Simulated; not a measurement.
**Question.** LaAlO3 in space group R-3c (No. 167; La on 6a, Al on 6b, O on 18e) is relaxed with DFT-PBEsol with PAW potentials. What lattice parameters of the conventional cell result?

**Answer.** a = 5.353 Å, c = 13.049 Å.

**Question.** Give the free coordinates with the occupied sites.

**Answer.** In one choice of origin and axes:

| atom | site | symmetry | x | y | z |
|---|---|---|---|---|---|
| La | 6a | 32 | 0.0000 | 0.0000 | 0.2500 |
| Al | 6b | -3. | 0.0000 | 0.0000 | 0.0000 |
| O | 18e | .2 | 0.4641 | 0.4641 | 0.2500 |

**Question.** Is it a metal or does it have a gap at this level?

**Answer.** A gap of 3.94 eV.

Measured, for comparison: a (Å) 5.360 [0 K or low temperature; 4 K; as given in arXiv:2109.13345] against 5.353; c (Å) 13.086 [0 K or low temperature; 4 K; as given in arXiv:2109.13345] against 13.049. The calculation is for a static lattice.

The PBEsol relaxation kept the symmetry of its start; of distortions, only those at the zone centre were tested. Scalar-relativistic: spin–orbit coupling is off unless named, which matters more the heavier the elements.

Potentials: the later of the program's two PAW sets.
